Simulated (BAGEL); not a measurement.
# C2H5F (SMILES CCF) at PBE0/aug-cc-pVDZ (density fitting with qzvpp-jkfit)

What is the energy change on altering one bond length of C2H5F at PBE0/aug-cc-pVDZ (density fitting with qzvpp-jkfit)? 

The calculation is run with BAGEL 1.2.2.

12 further runs of the same task are left out: 12 set aside as unsound or not needed.

**What was measured.**

NIST CCCBDB quotes, for the gas: dipole moment 1.96 D.

The results are compared with them further down.

**1. The structure to begin with**

C2H5F has 8 atoms, charge 0, and is taken as a singlet. SMILES: `CCF`. The coordinates come from a PBE0-D4/def2-TZVP relaxation.

Bond lengths: C1–C2 1.504 Å, C2–F3 1.386 Å, C1–H4 1.093 Å, C1–H5 1.092 Å, C1–H6 1.091 Å, C2–H7 1.094 Å, C2–H8 1.094 Å. Some angles: C1–C2–F3 110.1°, C1–C2–H7 111.6°, C1–C2–H8 111.6°, F3–C2–H7 107.4°, F3–C2–H8 107.4°, C2–C1–H4 109.9°, C2–C1–H5 110.8°, C2–C1–H6 110.8°, H7–C2–H8 108.6°, H4–C1–H5 108.4°.

**2. The energy at PBE0/aug-cc-pVDZ (density fitting with qzvpp-jkfit)**

The input, job.json:

```json
{ "bagel" : [

{
  "title" : "molecule",
  "basis" : "aug-cc-pvdz.json",
  "df_basis" : "qzvpp-jkfit",
  "angstrom" : true,
  "geometry" : [
    { "atom" : "C", "xyz" : [   -0.431700,    0.566900,   -0.264600 ] },
    { "atom" : "C", "xyz" : [    0.378400,   -0.599100,    0.230500 ] },
    { "atom" : "F", "xyz" : [    1.663300,   -0.186400,    0.546500 ] },
    { "atom" : "H", "xyz" : [   -1.443900,    0.237400,   -0.512600 ] },
    { "atom" : "H", "xyz" : [    0.018600,    0.998500,   -1.160400 ] },
    { "atom" : "H", "xyz" : [   -0.500300,    1.343000,    0.499800 ] },
    { "atom" : "H", "xyz" : [    0.464000,   -1.381500,   -0.529800 ] },
    { "atom" : "H", "xyz" : [   -0.056300,   -1.036000,    1.134800 ] }
  ]
},
{ "title" : "ks", "xc_func" : "pbe0", "charge" : 0 },
{ "title" : "print", "file" : "orbitals.molden", "orbitals" : true }

]}
```

The basis set aug-cc-pVDZ is read from a file made from the Basis Set Exchange's data (not shown).

Run with:

```bash
$ BAGEL_NUM_THREADS=1 BAGEL job.json > job.out
```

The program printed:

```text
* using 1 threads per process

  ===============================================================
  ===============================================================

  *** Geometry ***

  { "atom" : "C", "xyz" : [     -0.815795,      1.071286,     -0.500022 ] },
  { "atom" : "C", "xyz" : [      0.715072,     -1.132135,      0.435582 ] },
  { "atom" : "F", "xyz" : [      3.143181,     -0.352245,      1.032735 ] },
  { "atom" : "H", "xyz" : [     -2.728576,      0.448621,     -0.968674 ] },
  { "atom" : "H", "xyz" : [      0.035149,      1.886892,     -2.192838 ] },
  { "atom" : "H", "xyz" : [     -0.945430,      2.537902,      0.944485 ] },
  { "atom" : "H", "xyz" : [      0.876833,     -2.610657,     -1.001177 ] },
  { "atom" : "H", "xyz" : [     -0.106392,     -1.957756,      2.144461 ] },

  Number of auxiliary basis functions:      317

  Since a DF basis is specified, we compute 2- and 3-index integrals:
    o Being stored without compression. Storage requirement is 0.033 GB

  Number of basis functions:      114
  Number of electrons      :       26

    * METHOD: MOLECULE                             0.32

  *** Kohn-Sham DFT ***

    * Removing 13974 points whose weight is below 1.00e-10
    * Grid points: 105274

  === Nuclear Repulsion ===
    79.4159691191

       - DIIS with orbital gradients will be used.

  === KS iteration (pbe0 / aug-cc-pvdz.json) ===
      0       -155.36762411          0.08867987           0.63
      1       -130.11010639          0.13205070           0.50
      2       -143.96512996          0.14447727           0.56
      3       -175.60702740          0.06806356           0.61
      4       -176.54493277          0.07256682           0.49
      5       -177.63280598          0.05128478           0.46
      6       -178.06729256          0.04349443           0.50
      7       -178.79710422          0.01517246           0.51
      8       -178.87871408          0.00412002           0.47
      9       -178.88678921          0.00088860           0.46
     10       -178.88727926          0.00021263           0.49
     11       -178.88730947          0.00003344           0.48
     12       -178.88731011          0.00001081           0.47
     13       -178.88731017          0.00000278           0.46
     14       -178.88731017          0.00000050           0.47
     15       -178.88731017          0.00000014           0.47
     16       -178.88731017          0.00000008           0.46
     17       -178.88731017          0.00000002           0.47
     18       -178.88731017          0.00000001           0.53
    * SCF iteration converged.

    * Permanent dipole moment:
           (    0.716105,     0.142775,     0.194203) a.u.

    * METHOD: KS                                  10.56

    * METHOD: PRINT                                0.02

  ===============================================================
```

Wall time 11 s (1 thread of Intel Xeon Platinum 8259CL at 2.50GHz (Skylake/Cascade Lake), shared host); peak memory 0.53 GiB.

**3. The distorted shape at the same level**

The input, job.json:

```json
{ "bagel": [

{
  "title": "molecule",
  "basis": "aug-cc-pvdz.json",
  "df_basis": "qzvpp-jkfit",
  "angstrom": true,
  "geometry": [
    { "atom": "C", "xyz": [   -0.656833,    0.351117,    0.183265 ] },
    { "atom": "C", "xyz": [    0.153267,   -0.814883,    0.678365 ] },
    { "atom": "F", "xyz": [    1.438167,   -0.402183,    0.994365 ] },
    { "atom": "H", "xyz": [   -1.669033,    0.021617,   -0.064735 ] },
    { "atom": "H", "xyz": [    0.018600,    0.998500,   -1.160400 ] },
    { "atom": "H", "xyz": [   -0.725433,    1.127217,    0.947665 ] },
    { "atom": "H", "xyz": [    0.238867,   -1.597283,   -0.081935 ] },
    { "atom": "H", "xyz": [   -0.281433,   -1.251783,    1.582665 ] }
  ]
},
{ "title": "ks", "xc_func": "pbe0" },
{ "title": "print", "file": "orbitals.molden", "orbitals": true }

]}
```

The basis set aug-cc-pVDZ is read from a file made from the Basis Set Exchange's data (not shown).

Run with:

```bash
$ BAGEL_NUM_THREADS=1 BAGEL job.json > job.out
```

The program printed:

```text
* using 1 threads per process

  ===============================================================
  ===============================================================

  *** Geometry ***

  { "atom" : "C", "xyz" : [     -1.241234,      0.663515,      0.346321 ] },
  { "atom" : "C", "xyz" : [      0.289633,     -1.539906,      1.281924 ] },
  { "atom" : "F", "xyz" : [      2.717742,     -0.760016,      1.879078 ] },
  { "atom" : "H", "xyz" : [     -3.154015,      0.040850,     -0.122331 ] },
  { "atom" : "H", "xyz" : [      0.035149,      1.886892,     -2.192838 ] },
  { "atom" : "H", "xyz" : [     -1.370870,      2.130131,      1.790827 ] },
  { "atom" : "H", "xyz" : [      0.451393,     -3.018427,     -0.154835 ] },
  { "atom" : "H", "xyz" : [     -0.531831,     -2.365527,      2.990803 ] },

  Number of auxiliary basis functions:      317

  Since a DF basis is specified, we compute 2- and 3-index integrals:
    o Being stored without compression. Storage requirement is 0.033 GB

  Number of basis functions:      114
  Number of electrons      :       26

    * METHOD: MOLECULE                             0.28

  *** Kohn-Sham DFT ***

    * Removing 13305 points whose weight is below 1.00e-10
    * Grid points: 105943

  === Nuclear Repulsion ===
    77.8494679285

       - DIIS with orbital gradients will be used.

  === KS iteration (pbe0 / aug-cc-pvdz.json) ===
      0       -155.42247113          0.08762782           0.51
      1       -130.32742340          0.11857248           0.50
      2       -144.73591133          0.14228010           0.47
      3       -172.88149280          0.08482925           0.52
      4       -175.18453762          0.07032123           0.47
      5       -176.59668309          0.05868720           0.48
      6       -176.19274678          0.06389918           0.52
      7       -161.66407937          0.14905650           0.48
      8       -178.74797629          0.01173936           0.49
      9       -178.76207205          0.01021605           0.48
     10       -178.81082344          0.00180263           0.51
     11       -178.81242651          0.00069772           0.47
     12       -178.81268028          0.00019008           0.49
     13       -178.81269721          0.00005372           0.53
     14       -178.81269904          0.00001056           0.57
     15       -178.81269910          0.00000420           0.55
     16       -178.81269911          0.00000042           0.47
     17       -178.81269911          0.00000017           0.48
     18       -178.81269911          0.00000012           0.51
     19       -178.81269911          0.00000003           0.48
     20       -178.81269911          0.00000001           0.58
    * SCF iteration converged.

    * Permanent dipole moment:
           (    0.764118,     0.260343,     0.012774) a.u.

    * METHOD: KS                                  11.61

    * METHOD: PRINT                                0.03

  ===============================================================
```

It took 12 s on 1 thread of Intel Xeon Platinum 8259CL at 2.50GHz (Skylake/Cascade Lake), shared host; peak memory 0.53 GiB.

**4. Results**

Level: PBE0/aug-cc-pVDZ (density fitting with qzvpp-jkfit).

| quantity | value |
| --- | --- |
| first shape: total energy | -178.88731 Eh |
| first shape: dipole moment | 1.92 D |
| first shape: HOMO energy | -9.38 eV |
| first shape: LUMO energy | 0.00 eV |
| first shape: HOMO–LUMO gap | 9.38 eV |
| distorted shape: total energy | -178.81270 Eh |
| distorted shape: dipole moment | 2.05 D |
| distorted shape: HOMO energy | -8.76 eV |
| distorted shape: LUMO energy | -0.66 eV |
| distorted shape: HOMO–LUMO gap | 8.11 eV |
| energy change with the C1–H5 bond stretched from 1.092 to 1.637 Å | 2.030 eV |

**Reading.** With the C1–H5 bond stretched from 1.092 to 1.637 Å the energy rises by 2.03 eV (196 kJ/mol). The first shape isn't relaxed at this level, so the change isn't measured from a minimum. The measured dipole moment is 1.96 D (NIST CCCBDB); the computed value is 0.04 D (2.0 %) too low.
